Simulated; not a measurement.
# CH4MgO: a spread of methods and bases, part 2 of 2

Gaussian basis; the settings change from run to run. The steps go on from the part before.

## (9) CCSD(T)/aug-pcseg-2

This run has charge +1, multiplicity 2, atoms shaken by 0.03 Å, a grid of angular degree 11.

in.yaml reads:

```yaml
crystal:
  periodic: [false, false, false]
  atoms:
    - {symbol: C, position_ang: [-0.661060, 0.970120, -0.067201]}
    - {symbol: O, position_ang: [0.145871, -0.146503, 0.014578]}
    - {symbol: Mg, position_ang: [1.111757, -1.612685, 0.122787]}
    - {symbol: H, position_ang: [-0.929967, 1.173518, -1.143970]}
    - {symbol: H, position_ang: [-0.061201, 1.803386, 0.288855]}
    - {symbol: H, position_ang: [-1.601078, 0.874295, 0.452672]}
    - {symbol: H, position_ang: [2.035616, -3.018338, 0.203037]}
basis:
  gaussian: {orbitals: aug-pcseg-2, final_grid: {core_spheres: 5, valence_spheres: 4, degree: 11}}
total_charge: 1
magnetization: {spin_polarized: true, initial_magnetization: 1}
hamiltonian: {xc: {name: HF}}
correlation: {method: ccsd_t}
```

The run is started by

```console
$ dft run in.yaml --threads 2 --pin off --events-out ev --progress --plain --max-ram 32768MiB --backend cuda --devices 0, --max-vram 18GiB
```

The program printed:

```text
Functional definition: HF
  name "HF"
  cite "Fock, Z. Phys. 61, 126 (1930) doi:10.1007/BF01340294"
  parent pbe
  exchange = exact_x
  correlation = 0
1331 factors; integrals over basis functions are off by at most 1.2e-3 eV
mean field evaluation 1: about -8541.8211 eV, gradient 5.2e1 eV
mean field evaluation 2: about -8541.8314 eV, gradient 5.2e1 eV
mean field evaluation 4: about -8553.2944 eV, gradient 1.1e1 eV
mean field evaluation 8: about -8554.1377 eV, gradient 8.5e-1 eV
mean field evaluation 16: about -8554.2627 eV, gradient 4.9e-3 eV
mean field evaluation 32: about -8554.0908 eV, gradient 2.0e-1 eV
mean field evaluation 64: about -8554.2607 eV, gradient 1.8e-1 eV
mean field evaluation 96: about -8555.6271 eV, gradient 1.9e0 eV
mean field evaluation 128: about -8555.5893 eV, gradient 8.1e-3 eV
mean field evaluation 160: about -8555.5892 eV, gradient 2.8e-4 eV
mean field evaluation 192: about -8547.0091 eV, gradient 2.1e1 eV
mean field evaluation 224: about -8544.2253 eV, gradient 1.5e0 eV
mean field evaluation 256: about -8543.5554 eV, gradient 6.9e0 eV
mean field evaluation 288: about -8541.9980 eV, gradient 8.9e0 eV
mean field evaluation 320: about -8546.8871 eV, gradient 4.4e-1 eV
mean field evaluation 352: about -8545.3359 eV, gradient 1.3e0 eV
mean field evaluation 384: about -8549.0252 eV, gradient 5.8e0 eV
mean field evaluation 416: about -8544.1604 eV, gradient 4.8e0 eV
mean field evaluation 448: about -8555.6094 eV, gradient 2.6e-1 eV
mean field evaluation 480: about -8555.6643 eV, gradient 5.3e-2 eV
mean field -8555.67234740 eV, -314.4151595240 hartree, gradient 1.4e-6 eV, S^2 0.761536; 9 other end points of the search recorded, 0 dependent functions left out
determinant -8555.67234740 eV, -314.4151595240 hartree, with singles and doubles -8568.26107940 eV, -314.8777868921 hartree
determinant -8555.58916116 eV, -314.4121024859 hartree, with singles and doubles -8568.14660135 eV, -314.8735799013 hartree
determinant -8554.26265969 eV, -314.3633544562 hartree, with singles and doubles -8567.22710674 eV, -314.8397890976 hartree
determinant -8554.09338312 eV, -314.3571336570 hartree, with singles and doubles -8567.34111221 eV, -314.8439787215 hartree
determinant -8555.67234740 eV, -314.4151595240 hartree, with singles and doubles -8568.13238930 eV, -314.8730576180 hartree
determinant -8555.58916116 eV, -314.4121024859 hartree, with singles and doubles -8568.01079623 eV, -314.8685891550 hartree
3 core orbitals not correlated: weight in the atoms' cores, before any rotation towards them, 1.000 or more for the frozen orbitals, at most 0.000 for the correlated occupied ones
reference -8555.67234740 eV, -314.4151595240 hartree; 12, 11 occupied and 197, 198 virtual orbitals, 1331 factors
second order -11.35835558 eV of doubles, -0.00000000 eV of singles
cycle   1  -12.46004335 eV  change   -1.4e-6 eV  update   2.8e-6
perturbative correction -0.37689799 eV, -0.0138507457 hartree
Total energy: -8568.50928874 eV, -314.8869084169 hartree
```

It took 24 s on 1 × H100 (card shared with other runs) with 2 threads, shared host; peak host memory 1.3 GiB.

⟨S²⟩ 0.762, T1 0.029.

## (10) SVWN5/cc-pVTZ-DK

Set apart from the defaults: the search for lower states set to full.

in.yaml reads:

```yaml
crystal:
  periodic: [false, false, false]
  atoms:
    - {symbol: C, position_ang: [-0.635049, 0.951282, -0.089411]}
    - {symbol: O, position_ang: [0.128275, -0.189080, 0.009284]}
    - {symbol: Mg, position_ang: [1.107294, -1.649766, 0.134956]}
    - {symbol: H, position_ang: [-0.913284, 1.167886, -1.131210]}
    - {symbol: H, position_ang: [-0.101646, 1.834334, 0.291872]}
    - {symbol: H, position_ang: [-1.570386, 0.867767, 0.483158]}
    - {symbol: H, position_ang: [2.046097, -3.050424, 0.255452]}
basis:
  gaussian: {orbitals: cc-pVTZ-DK}
hamiltonian: {xc: {name: SVWN5}}
scf: {lower_state_search: full}
output: {forces: true}
```

The run is started by

```console
$ dft run in.yaml --threads 2 --pin off --events-out ev --progress --plain --max-ram 32768MiB --backend cpu
```

The program printed:

```text
Functional definition: SVWN5
  name "SVWN5"
  cite "Dirac, Proc. Camb. Phil. Soc. 26, 376 (1930) doi:10.1017/S0305004100016108"
  cite "Slater, Phys. Rev. 81, 385 (1951) doi:10.1103/PhysRev.81.385"
  cite "Vosko, Wilk & Nusair, Can. J. Phys. 58, 1200 (1980) doi:10.1139/p80-159"
  exchange = slater_x
  correlation = vwn5_c
842 factors; their error is unknown
mean field evaluation 1: about -8543.6936 eV, gradient 7.2e1 eV
mean field evaluation 2: about -8412.6936 eV, gradient 2.1e2 eV
mean field evaluation 4: about -8553.3757 eV, gradient 2.3e1 eV
mean field evaluation 8: about -8554.4285 eV, gradient 1.2e-1 eV
mean field evaluation 16: about -8554.3898 eV, gradient 1.2e-4 eV
mean field evaluation 32: about -8534.1759 eV, gradient 4.7e1 eV
mean field -8554.38984008 eV, -314.3680282493 hartree, gradient 1.6e-5 eV, S^2 0.000000; 0 other end points of the search recorded, 0 dependent functions left out
the calculation of the forces begins
reference -8554.38989342 eV, -314.3680302095 hartree; 15, 15 occupied and 135, 135 virtual orbitals, 842 factors
Total energy: -8554.38989342 eV, -314.3680302095 hartree
Relativity: scalar
Atom 0 at    -0.635049     0.951282    -0.089411 Å, force     0.292853    -0.437256     0.037739 eV/Å
Atom 1 at     0.128275    -0.189080     0.009284 Å, force    -0.004308     0.006720    -0.000698 eV/Å
Atom 2 at     1.107294    -1.649766     0.134956 Å, force    -0.077564     0.115721    -0.009955 eV/Å
Atom 3 at    -0.913284     1.167886    -1.131210 Å, force    -0.087022     0.079776    -0.264980 eV/Å
Atom 4 at    -0.101646     1.834334     0.291872 Å, force     0.117726     0.247909     0.094020 eV/Å
Atom 5 at    -1.570386     0.867767     0.483158 Å, force    -0.252844     0.003886     0.142390 eV/Å
Atom 6 at     2.046097    -3.050424     0.255452 Å, force     0.011159    -0.016758     0.001485 eV/Å
Dipole moment:    -0.021313     0.031955    -0.002810 e Å
```

It took 2.5 s on 2 threads, shared host.

Largest force 0.528 eV/Å, dipole 0.18 D.

## (11) The runs in one table

| level | charge | multiplicity | geometry | functions | energy (eV) | time |
| --- | --- | --- | --- | --- | --- | --- |
| HSE06/def2-mTZVPP | 0 | 3 | relaxed | 77 | -8582.915 | 4.2 s |
| PBE-QIDH/aug-cc-pVTZ | 0 | 1 | shaken | 234 | -8586.294 | 62 s |
| SPW92/def2-mTZVPP | 0 | 3 | relaxed | 77 | -8538.876 | 8 s |
| LC-wPBE/aug-cc-pVDZ | 0 | 1 | relaxed | 109 | -8590.420 | 2.1 s |
| revPBE/STO-3G | 0 | 1 | shaken | 23 | -8475.384 | 0.91 s |
| LC-wPBE/aug-cc-pVTZ | 0 | 1 | shaken | 234 | -8591.159 | 4.9 s |
| PBE-QIDH/cc-pVTZ | 0 | 1 | relaxed | 150 | -8586.125 | 7 s |
| CCSD(T)/aug-pcseg-2 | 1 | 2 | shaken | 212 | -8568.509 | 24 s |
| SVWN5/cc-pVTZ-DK | 0 | 1 | relaxed | 150 | -8554.390 | 2.5 s |

## (12) Results

This closing draws on all 2 parts.

```
                                         quantity                       value
                                             runs                           9
                                         quickest       revPBE/STO-3G, 0.91 s
                                          slowest  PBE-QIDH/aug-cc-pVTZ, 62 s
spread of total energies, same state and geometry                     36.0 eV
                  dipole, same state and geometry              0.18 to 0.25 D
```

In words: Run time spans a factor of 68, from revPBE/STO-3G to PBE-QIDH/aug-cc-pVTZ. The jobs differ in tasks and options as well as level. The totals spread over 36 eV; they can't be compared across methods or bases. Some of these runs are scalar-relativistic and others not, which shifts the totals of all-electron atoms past neon by eV; core potentials, where a basis has them, take the core out of the total altogether. At the PBE0-D4/def2-TZVP geometry and in the same state, runs without warnings or point charges leave forces up to 0.53 eV/Å (SVWN5/cc-pVTZ-DK), against 2.2 eV/Å where the atoms were moved.

Hardware for the timed runs behind this: 2 threads (processor not recorded), plus one NVIDIA H100 GPU for one of the runs. Some GPUs were shared, and the program was a development build.
